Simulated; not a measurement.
# CHN (singlet): B3LYP, r2SCANh, wB97M-V over a scan of the scale of all distances, 6-31G, part 2 of 3

Gaussian basis; 6-31G, all electrons in the functionals.

## 12. r2SCANh, 1.111

in.yaml reads:

```yaml
crystal:
  periodic: [false, false, false]
  atoms:
    - {symbol: N, position_ang: [0.000000, 0.000000, 1.244297]}
    - {symbol: C, position_ang: [0.000000, 0.000000, -0.028472]}
    - {symbol: H, position_ang: [0.000000, 0.000000, -1.215825]}
basis:
  gaussian: {orbitals: 6-31G}
magnetization: {spin_polarized: true, initial_magnetization: 0}
hamiltonian: {xc: {name: r2SCANh}}
```

Command:

```
$ dft run in.yaml --threads 1 --pin off --events-out ev --progress --plain --max-ram 2393MiB
```

Output, shortened:

```text
Functional definition: r2SCANh
  name "r2SCANh"
  cite "Bursch, Neugebauer, Ehlert & Grimme, J. Chem. Phys. 156, 134105 (2022) doi:10.1063/5.0086040"
  cite "Furness, Kaplan, Ning, Perdew & Sun, J. Phys. Chem. Lett. 11, 8208 (2020) doi:10.1021/acs.jpclett.0c02405"
  cite "Furness, Kaplan, Ning, Perdew & Sun, J. Phys. Chem. Lett. 11, 9248 (2020) doi:10.1021/acs.jpclett.0c03077"
  parent r2scan
[...]
291 factors; integrals over basis functions are off by at most 2.1e-4 eV
[...]
a density is far from that of the atoms, so the factors are made again for it
309 factors; integrals over basis functions are off by at most 4.7e-5 eV
[...]
mean field -2538.81216529 eV, -93.2996262058 hartree, gradient 2.3e-5 eV, S^2 0.000000; 0 other end points of the search recorded, 0 dependent functions left out
reference -2538.81216862 eV, -93.2996263281 hartree; 7, 7 occupied and 13, 13 virtual orbitals, 309 factors
Total energy: -2538.81216862 eV, -93.2996263281 hartree
```

Wall time 1.4 s (1 thread of Arm Neoverse V1, shared host).

From the report: ⟨S²⟩ of the determinant 0.000 (pure singlet: 0.00).

From 1.000: +0.713 eV.

## 13. r2SCANh, 1.275

in.yaml reads:

```yaml
crystal:
  periodic: [false, false, false]
  atoms:
    - {symbol: N, position_ang: [0.000000, 0.000000, 1.427973]}
    - {symbol: C, position_ang: [0.000000, 0.000000, -0.032674]}
    - {symbol: H, position_ang: [0.000000, 0.000000, -1.395299]}
basis:
  gaussian: {orbitals: 6-31G}
magnetization: {spin_polarized: true, initial_magnetization: 0}
hamiltonian: {xc: {name: r2SCANh}}
```

Same command.

Output, shortened:

```text
Functional definition: r2SCANh
  name "r2SCANh"
  cite "Bursch, Neugebauer, Ehlert & Grimme, J. Chem. Phys. 156, 134105 (2022) doi:10.1063/5.0086040"
  cite "Furness, Kaplan, Ning, Perdew & Sun, J. Phys. Chem. Lett. 11, 8208 (2020) doi:10.1021/acs.jpclett.0c02405"
  cite "Furness, Kaplan, Ning, Perdew & Sun, J. Phys. Chem. Lett. 11, 9248 (2020) doi:10.1021/acs.jpclett.0c03077"
  parent r2scan
[...]
291 factors; integrals over basis functions are off by at most 2.4e-4 eV
[...]
mean field -2535.78613942 eV, -93.1884218059 hartree, gradient 1.4e-5 eV, S^2 0.214648; 3 other end points of the search recorded, 0 dependent functions left out
reference -2535.78614303 eV, -93.1884219386 hartree; 7, 7 occupied and 13, 13 virtual orbitals, 291 factors
Total energy: -2535.78614303 eV, -93.1884219386 hartree
```

Run time: 2 s. Hardware: 1 thread of Arm Neoverse V1, shared host.

From the report: ⟨S²⟩ of the determinant 0.215 (pure singlet: 0.00).

From 1.000: +3.739 eV.

## 14. r2SCANh, 1.523

in.yaml reads:

```yaml
crystal:
  periodic: [false, false, false]
  atoms:
    - {symbol: N, position_ang: [0.000000, 0.000000, 1.705728]}
    - {symbol: C, position_ang: [0.000000, 0.000000, -0.039030]}
    - {symbol: H, position_ang: [0.000000, 0.000000, -1.666698]}
basis:
  gaussian: {orbitals: 6-31G}
magnetization: {spin_polarized: true, initial_magnetization: 0}
hamiltonian: {xc: {name: r2SCANh}}
```

The command is unchanged.

Output, shortened:

```text
Functional definition: r2SCANh
  name "r2SCANh"
  cite "Bursch, Neugebauer, Ehlert & Grimme, J. Chem. Phys. 156, 134105 (2022) doi:10.1063/5.0086040"
  cite "Furness, Kaplan, Ning, Perdew & Sun, J. Phys. Chem. Lett. 11, 8208 (2020) doi:10.1021/acs.jpclett.0c02405"
  cite "Furness, Kaplan, Ning, Perdew & Sun, J. Phys. Chem. Lett. 11, 9248 (2020) doi:10.1021/acs.jpclett.0c03077"
  parent r2scan
[...]
291 factors; integrals over basis functions are off by at most 2.7e-4 eV
[...]
mean field -2531.62194441 eV, -93.0353904620 hartree, gradient 3.5e-5 eV, S^2 1.368809; 6 other end points of the search recorded, 0 dependent functions left out
reference -2531.62194850 eV, -93.0353906123 hartree; 7, 7 occupied and 13, 13 virtual orbitals, 291 factors
Total energy: -2531.62194850 eV, -93.0353906123 hartree
```

It took 2.8 s on 1 thread of Arm Neoverse V1, shared host.

From the report: ⟨S²⟩ of the determinant 1.369 (pure singlet: 0.00). The determinant is far from a pure spin state, so its energy mixes those of several spin states (harmless only where they are near-degenerate, as at dissociation).

From 1.000: +7.903 eV.

## 15. r2SCANh, 1.732

in.yaml reads:

```yaml
crystal:
  periodic: [false, false, false]
  atoms:
    - {symbol: N, position_ang: [0.000000, 0.000000, 1.939804]}
    - {symbol: C, position_ang: [0.000000, 0.000000, -0.044386]}
    - {symbol: H, position_ang: [0.000000, 0.000000, -1.895418]}
basis:
  gaussian: {orbitals: 6-31G}
magnetization: {spin_polarized: true, initial_magnetization: 0}
hamiltonian: {xc: {name: r2SCANh}}
```

The command is unchanged.

Output, shortened:

```text
Functional definition: r2SCANh
  name "r2SCANh"
  cite "Bursch, Neugebauer, Ehlert & Grimme, J. Chem. Phys. 156, 134105 (2022) doi:10.1063/5.0086040"
  cite "Furness, Kaplan, Ning, Perdew & Sun, J. Phys. Chem. Lett. 11, 8208 (2020) doi:10.1021/acs.jpclett.0c02405"
  cite "Furness, Kaplan, Ning, Perdew & Sun, J. Phys. Chem. Lett. 11, 9248 (2020) doi:10.1021/acs.jpclett.0c03077"
  parent r2scan
[...]
291 factors; integrals over basis functions are off by at most 1.9e-4 eV
[...]
mean field -2529.37419747 eV, -92.9527872857 hartree, gradient 8.5e-6 eV, S^2 2.215322; 6 other end points of the search recorded, 0 dependent functions left out
reference -2529.37420185 eV, -92.9527874464 hartree; 7, 7 occupied and 13, 13 virtual orbitals, 291 factors
Total energy: -2529.37420185 eV, -92.9527874464 hartree
```

It took 3.3 s on 1 thread of Arm Neoverse V1, shared host.

From the report: ⟨S²⟩ of the determinant 2.215 (pure singlet: 0.00). The determinant is far from a pure spin state, so its energy mixes those of several spin states (harmless only where they are near-degenerate, as at dissociation).

From 1.000: +10.151 eV.

## 16. r2SCANh, 2.032

in.yaml reads:

```yaml
crystal:
  periodic: [false, false, false]
  atoms:
    - {symbol: N, position_ang: [0.000000, 0.000000, 2.275797]}
    - {symbol: C, position_ang: [0.000000, 0.000000, -0.052074]}
    - {symbol: H, position_ang: [0.000000, 0.000000, -2.223723]}
basis:
  gaussian: {orbitals: 6-31G}
magnetization: {spin_polarized: true, initial_magnetization: 0}
hamiltonian: {xc: {name: r2SCANh}}
```

Launched as before.

Output, shortened:

```text
Functional definition: r2SCANh
  name "r2SCANh"
  cite "Bursch, Neugebauer, Ehlert & Grimme, J. Chem. Phys. 156, 134105 (2022) doi:10.1063/5.0086040"
  cite "Furness, Kaplan, Ning, Perdew & Sun, J. Phys. Chem. Lett. 11, 8208 (2020) doi:10.1021/acs.jpclett.0c02405"
  cite "Furness, Kaplan, Ning, Perdew & Sun, J. Phys. Chem. Lett. 11, 9248 (2020) doi:10.1021/acs.jpclett.0c03077"
  parent r2scan
[...]
291 factors; integrals over basis functions are off by at most 1.6e-4 eV
[...]
mean field -2528.02850119 eV, -92.9033338594 hartree, gradient 7.0e-6 eV, S^2 2.829629; 3 other end points of the search recorded, 0 dependent functions left out
reference -2528.02850604 eV, -92.9033340376 hartree; 7, 7 occupied and 13, 13 virtual orbitals, 291 factors
Total energy: -2528.02850604 eV, -92.9033340376 hartree
```

It took 2.4 s on 1 thread of Arm Neoverse V1, shared host.

From the report: ⟨S²⟩ of the determinant 2.830 (pure singlet: 0.00). The determinant is far from a pure spin state, so its energy mixes those of several spin states (harmless only where they are near-degenerate, as at dissociation).

From 1.000: +11.496 eV.

## 17. r2SCANh, 2.444

in.yaml reads:

```yaml
crystal:
  periodic: [false, false, false]
  atoms:
    - {symbol: N, position_ang: [0.000000, 0.000000, 2.737229]}
    - {symbol: C, position_ang: [0.000000, 0.000000, -0.062632]}
    - {symbol: H, position_ang: [0.000000, 0.000000, -2.674596]}
basis:
  gaussian: {orbitals: 6-31G}
magnetization: {spin_polarized: true, initial_magnetization: 0}
hamiltonian: {xc: {name: r2SCANh}}
```

Launched as before.

Output, shortened:

```text
Functional definition: r2SCANh
  name "r2SCANh"
  cite "Bursch, Neugebauer, Ehlert & Grimme, J. Chem. Phys. 156, 134105 (2022) doi:10.1063/5.0086040"
  cite "Furness, Kaplan, Ning, Perdew & Sun, J. Phys. Chem. Lett. 11, 8208 (2020) doi:10.1021/acs.jpclett.0c02405"
  cite "Furness, Kaplan, Ning, Perdew & Sun, J. Phys. Chem. Lett. 11, 9248 (2020) doi:10.1021/acs.jpclett.0c03077"
  parent r2scan
[...]
291 factors; integrals over basis functions are off by at most 2.0e-4 eV
[...]
mean field -2527.52252706 eV, -92.8847396532 hartree, gradient 4.5e-6 eV, S^2 2.986552; 3 other end points of the search recorded, 0 dependent functions left out
reference -2527.52253246 eV, -92.8847398518 hartree; 7, 7 occupied and 13, 13 virtual orbitals, 291 factors
Total energy: -2527.52253246 eV, -92.8847398518 hartree
```

Run time: 4.9 s. Hardware: 1 thread of Arm Neoverse V1, shared host.

From the report: ⟨S²⟩ of the determinant 2.987 (pure singlet: 0.00). The determinant is far from a pure spin state, so its energy mixes those of several spin states (harmless only where they are near-degenerate, as at dissociation).

From 1.000: +12.002 eV.

## 18. wB97M-V, 0.869

in.yaml reads:

```yaml
crystal:
  periodic: [false, false, false]
  atoms:
    - {symbol: N, position_ang: [0.000000, 0.000000, 0.973262]}
    - {symbol: C, position_ang: [0.000000, 0.000000, -0.022270]}
    - {symbol: H, position_ang: [0.000000, 0.000000, -0.950992]}
basis:
  gaussian: {orbitals: 6-31G}
hamiltonian: {xc: {name: wB97M-V}}
output: {orbitals: {seedname: orbitals}}
```

Same command.

Output, shortened:

```text
Functional definition: wB97M-V
  name "wB97M-V"
  cite "Mardirossian & Head-Gordon, J. Chem. Phys. 144, 214110 (2016) doi:10.1063/1.4952647"
  cite "Becke, J. Chem. Phys. 107, 8554 (1997) doi:10.1063/1.475007"
  cite "Vydrov & Van Voorhis, J. Chem. Phys. 133, 244103 (2010) doi:10.1063/1.3521275"
  # Of w^i u^j: cxij and so on, Table III.
[...]
  gx(w, u) = 1 - cx + cx01*u + cx10*w
[...]
314 factors; integrals over basis functions are off by at most 2.6e-5 eV
91 factors; integrals over basis functions are off by at most 3.1e-6 eV
[...]
mean field -2537.40579080 eV, -93.2479428966 hartree, gradient 3.5e-6 eV, S^2 0.000000; 0 other end points of the search recorded, 0 dependent functions left out
reference -2537.40580614 eV, -93.2479434601 hartree; 7, 7 occupied and 13, 13 virtual orbitals, 314 factors
Total energy: -2537.40580614 eV, -93.2479434601 hartree
```

Wall time 1.7 s (1 thread of Arm Neoverse V1, shared host).

## 19. wB97M-V, 1.000

in.yaml reads:

```yaml
crystal:
  periodic: [false, false, false]
  atoms:
    - {symbol: N, position_ang: [0.000000, 0.000000, 1.119979]}
    - {symbol: C, position_ang: [0.000000, 0.000000, -0.025627]}
    - {symbol: H, position_ang: [0.000000, 0.000000, -1.094352]}
basis:
  gaussian: {orbitals: 6-31G}
hamiltonian: {xc: {name: wB97M-V}}
output: {forces: true, orbitals: {seedname: orbitals}}
```

The command is unchanged.

Output, shortened:

```text
Functional definition: wB97M-V
  name "wB97M-V"
  cite "Mardirossian & Head-Gordon, J. Chem. Phys. 144, 214110 (2016) doi:10.1063/1.4952647"
  cite "Becke, J. Chem. Phys. 107, 8554 (1997) doi:10.1063/1.475007"
  cite "Vydrov & Van Voorhis, J. Chem. Phys. 133, 244103 (2010) doi:10.1063/1.3521275"
  # Of w^i u^j: cxij and so on, Table III.
[...]
  gx(w, u) = 1 - cx + cx01*u + cx10*w
[...]
reference -2540.42879919 eV, -93.3590364056 hartree; 7, 7 occupied and 13, 13 virtual orbitals, 314 factors
Total energy: -2540.42879919 eV, -93.3590364056 hartree
Atom 0 at     0.000000     0.000000     1.119979 Å, force     0.000000    -0.000000     2.597686 eV/Å
Atom 1 at     0.000000     0.000000    -0.025627 Å, force    -0.000000     0.000000    -2.741987 eV/Å
Atom 2 at     0.000000     0.000000    -1.094352 Å, force     0.000000    -0.000000     0.144300 eV/Å
Dipole moment:     0.000000    -0.000000    -0.617722 e Å
```

It took 1.8 s on 1 thread of Arm Neoverse V1, shared host.

## 20. wB97M-V, 1.111

in.yaml reads:

```yaml
crystal:
  periodic: [false, false, false]
  atoms:
    - {symbol: N, position_ang: [0.000000, 0.000000, 1.244297]}
    - {symbol: C, position_ang: [0.000000, 0.000000, -0.028472]}
    - {symbol: H, position_ang: [0.000000, 0.000000, -1.215825]}
basis:
  gaussian: {orbitals: 6-31G}
magnetization: {spin_polarized: true, initial_magnetization: 0}
hamiltonian: {xc: {name: wB97M-V}}
output: {forces: true, orbitals: {seedname: orbitals}}
```

Same command.

Output:

```text
Functional definition: wB97M-V
  name "wB97M-V"
  cite "Mardirossian & Head-Gordon, J. Chem. Phys. 144, 214110 (2016) doi:10.1063/1.4952647"
  cite "Becke, J. Chem. Phys. 107, 8554 (1997) doi:10.1063/1.475007"
  cite "Vydrov & Van Voorhis, J. Chem. Phys. 133, 244103 (2010) doi:10.1063/1.3521275"
  # Of w^i u^j: cxij and so on, Table III.
  parameter omega = 0.3/bohr
  parameter cx = 0.15
  parameter cx01 = 1.007
  parameter cx10 = 0.259
  parameter css00 = 0.443
  parameter css04 = -1.437
  parameter css10 = -4.535
  parameter css20 = -3.390
  parameter css43 = 4.278
  parameter cos00 = 1.000
  parameter cos10 = 1.358
  parameter cos20 = 2.924
  parameter cos21 = -8.812
  parameter cos60 = -1.390
  parameter cos61 = 9.142
  parameter b = 6.0
  parameter c = 0.01
  gx(w, u) = 1 - cx + cx01*u + cx10*w
  gss(w, u) = css00 + css04*u^4 + css10*w + css20*w^2 + css43*w^4*u^3
  gos(w, u) = cos00 + cos10*w + (cos20 + cos21*u)*w^2 + (cos60 + cos61*u)*w^6
  exchange = spin_sum(e_x_unif_sr(omega)*gx(b97_w, b97_u_x)) + cx*exact_x_sr(omega) + exact_x_lr(omega)
  correlation = spin_sum(e_c_pw_mod_same_spin*gss(b97_w, b97_u_same))
      + integral(e_c_pw_mod_opposite_spin*gos(b97_w_opposite, b97_u_opposite)) + vv10(b, c)
291 factors; integrals over basis functions are off by at most 2.1e-4 eV
91 factors; integrals over basis functions are off by at most 4.8e-6 eV
mean field evaluation 1: about -2536.4964 eV, gradient 2.6e1 eV
mean field evaluation 2: about -2530.2195 eV, gradient 4.7e1 eV
mean field evaluation 4: about -2539.6577 eV, gradient 7.6e-1 eV
mean field evaluation 8: about -2539.6629 eV, gradient 1.2e-3 eV
a density is far from that of the atoms, so the factors are made again for it
309 factors; integrals over basis functions are off by at most 4.7e-5 eV
91 factors; integrals over basis functions are off by at most 2.1e-6 eV
mean field evaluation 16: about -2539.6629 eV, gradient 2.5e-5 eV
mean field -2539.66289261 eV, -93.3308898581 hartree, gradient 2.4e-5 eV, S^2 0.000000; 0 other end points of the search recorded, 0 dependent functions left out
the calculation of the forces begins
reference -2539.66290888 eV, -93.3308904560 hartree; 7, 7 occupied and 13, 13 virtual orbitals, 309 factors
Total energy: -2539.66290888 eV, -93.3308904560 hartree
Atom 0 at     0.000000     0.000000     1.244297 Å, force     0.000000    -0.000000    -9.344691 eV/Å
Atom 1 at     0.000000     0.000000    -0.028472 Å, force    -0.000000    -0.000000     6.003491 eV/Å
Atom 2 at     0.000000     0.000000    -1.215825 Å, force     0.000000     0.000000     3.341200 eV/Å
Dipole moment:     0.000000     0.000000    -0.651195 e Å
```

Run time: 2.7 s. Hardware: 1 thread of Arm Neoverse V1, shared host.

From the report: ⟨S²⟩ of the determinant 0.000 (pure singlet: 0.00).

From 1.000: +0.766 eV.

[end of part 2 of 3]
